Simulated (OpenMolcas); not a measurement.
# HF/ANO-R2 (DKH8, RICD fitting) run of CHCl2F (dichlorofluoromethane)

Aim: the vertical electron affinity of CHCl2F (dichlorofluoromethane) at HF/ANO-R2 (DKH8, RICD fitting), from 2 runs. 

The calculation is run with OpenMolcas 26.06.

**The experiment to reproduce.**

NIST CCCBDB quotes, for the gas: dipole moment 1.29 D.

How close the calculation comes is told below.

## 1. The molecule

CHCl2F has 5 atoms, charge 0, and is taken as a singlet. SMILES: `FC(Cl)Cl`. The coordinates come from a PBE0-D4/def2-TZVP relaxation.

Bond lengths: F1–C2 1.340 Å, C2–Cl3 1.759 Å, C2–Cl4 1.759 Å, C2–H5 1.088 Å. Angles: F1–C2–Cl3 109.4°, F1–C2–Cl4 109.4°, Cl3–C2–Cl4 111.6°, F1–C2–H5 109.7°, Cl3–C2–H5 108.4°, Cl4–C2–H5 108.4°.

## 2. Energy and gradient at HF/ANO-R2 (DKH8, RICD fitting)

job.inp reads:

```
&GATEWAY
  Coord
  5
  bohr
  F     -1.11607225     0.25038871     2.32511902
  C      0.01209425     0.18783878     0.05801459
  Cl     2.75881117    -1.67580913     0.23980625
  Cl    -2.11724915    -0.99248416    -2.20549936
  H      0.55671332     2.09079298    -0.49605311
  Basis=ANO-R2
  Group=NoSym
  RICD

&SEWARD
  Relativistic=R08O02
  Expert

&SCF
  PrOrbitals=1 1

&ALASKA
```

The run is started by

```
export MOLCAS_MEM=1860
pymolcas job.inp > job.log
```

Log:

```text
--- Start Module: gateway ---
[...]
--- Stop Module: gateway /rc=_RC_ALL_IS_WELL_ ---
[...]
 ###    WARNING:  EXPERT option is ON!                                       ###
 ###############################################################################
               SEWARD will generate:
[...]
      Basis functions          158
[...]
--- Start Module: scf ---
[...]
       Convergence after  11 Iterations
[...]
::    Total SCF energy                              -1059.8973426991
[...]
      Total spin, S                                     0.0000000000
[...]
      Total electronic charge=   50.000000
      Total            charge=   -0.000000
[...]
      Dipole Moment (debye):
      Origin of the operator (angstrom)=    0.0101   -0.4370   -0.1265
                   X=  4.8576E-01               Y=  1.1630E+00               Z= -6.4363E-01           Total=  1.4152E+00
      Quadrupole Moment (debye*angstrom):
[...]
--- Stop Module: scf /rc=_RC_ALL_IS_WELL_ ---
[...]
--- Start Module: alaska ---
[...]
 *              Molecular gradients               *
 **************************************************
  Irreducible representation: a
 ------------------------------------------------------------------------------------------
                              X                       Y                       Z
 ------------------------------------------------------------------------------------------
  F1               -7.07903375788632E-03    6.78568184786954E-04    1.43076513993350E-02
  C2                2.00679118325153E-03   -7.27391461239613E-03   -6.03899220279747E-03
  CL3               2.88774022435234E-03   -1.72629998271034E-03   -1.03178704863227E-03
  CL4              -1.22608092684828E-03   -1.15545198008515E-03   -3.09608445058984E-03
  H5                3.41058327712807E-03    9.47709839068267E-03   -4.14078769704318E-03
 ------------------------------------------------------------------------------------------
--- Stop Module: alaska /rc=_RC_ALL_IS_WELL_ ---
[...]
```

Run time: 47 s. Hardware: 1 thread of Arm Neoverse V1, shared host; peak memory 0.51 GiB.

## 3. The doublet anion, same level

job.input reads:

```
* CHCl2F Hartree-Fock

&GATEWAY
  Coord
  5
  bohr
  F     -1.11607225     0.25038871     2.32511902
  C      0.01209425     0.18783878     0.05801459
  Cl     2.75881117    -1.67580913     0.23980625
  Cl    -2.11724915    -0.99248416    -2.20549936
  H      0.55671332     2.09079298    -0.49605311
  Basis = ANO-R2
  Group = NoSym
  RICD

&SEWARD
  Relativistic = R08O02
  Expert

&SCF
  UHF
  Charge = -1
  Spin = 2
  PrOrbitals = 1 1

&ALASKA
```

The run is started by

```
export MOLCAS_MEM=1860
pymolcas job.input > job.log
```

Log:

```text
--- Start Module: gateway ---
[...]
--- Stop Module: gateway /rc=_RC_ALL_IS_WELL_ ---
[...]
 ###    WARNING:  EXPERT option is ON!                                       ###
 ###############################################################################
               SEWARD will generate:
[...]
      Basis functions          158
[...]
--- Start Module: scf ---
[...]
       Convergence after  19 Iterations
[...]
::    Total SCF energy                              -1059.8260207192
[...]
      Total spin, S                                     0.5005228213
[...]
      Total electronic charge=   51.000000
      Total            charge=   -1.000000
[...]
      Dipole Moment (debye):
      Origin of the operator (angstrom)=    0.0101   -0.4370   -0.1265
                   X= -1.4805E+00               Y= -8.5803E+00               Z=  5.5393E-01           Total=  8.7247E+00
      Center of Charge (angstrom)
[...]
--- Stop Module: scf /rc=_RC_ALL_IS_WELL_ ---
[...]
--- Start Module: alaska ---
[...]
 *              Molecular gradients               *
 **************************************************
  Irreducible representation: a
 ------------------------------------------------------------------------------------------
                              X                       Y                       Z
 ------------------------------------------------------------------------------------------
  F1               -4.56207746196569E-03    7.09762940927749E-03    1.10850415602641E-02
  C2                3.12549320583999E-03   -1.49575217905920E-02   -1.04218986753257E-02
  CL3              -1.84620037566319E-03    7.17718227032549E-03   -2.44810410504348E-03
  CL4               4.56979438061822E-03    6.27243396211252E-03    7.68321311966247E-04
  H5               -1.28700974888130E-03   -5.58972385116308E-03    1.01663990822964E-03
 ------------------------------------------------------------------------------------------
--- Stop Module: alaska /rc=_RC_ALL_IS_WELL_ ---
[...]
```

Wall time 76 s (1 thread of Arm Neoverse V1, shared host); peak memory 0.51 GiB.

## 4. Results

Level: HF/ANO-R2 (DKH8, RICD fitting).

```
                                         quantity           value
                     singlet CHCl2F: total energy  -1059.89734 Eh
                    singlet CHCl2F: dipole moment          1.42 D
                      singlet CHCl2F: HOMO energy       -12.49 eV
                      singlet CHCl2F: LUMO energy         2.16 eV
                    singlet CHCl2F: HOMO–LUMO gap        14.65 eV
         singlet CHCl2F: largest force on an atom      0.822 eV/Å
                      doublet anion: total energy  -1059.82602 Eh
doublet anion: HOMO energy (highest over α and β)         1.71 eV
 doublet anion: LUMO energy (lowest over α and β)         7.48 eV
                              doublet anion: ⟨S²⟩           0.751
          doublet anion: largest force on an atom      0.951 eV/Å
vertical electron affinity (to the doublet anion)       -1.941 eV
```

**Reading.** The anion lies 1.94 eV (187 kJ/mol) above the neutral: the electron isn't bound at this level, and such a value depends on the basis. Without diffuse functions anions come out too high. Hartree–Fock misses the correlation that binds many anions. The largest force (singlet CHCl2F) is 0.82 eV/Å: the shape isn't a stationary point for this species at this level. At HF/ANO-R2: The measured dipole moment is 1.29 D (NIST CCCBDB); the computed value is 0.13 D (10 %) too high. The HOMO (doublet anion) lies at positive energy, 1.71 eV: the electron is unbound at this level or held by a compact basis; values depend on the basis.
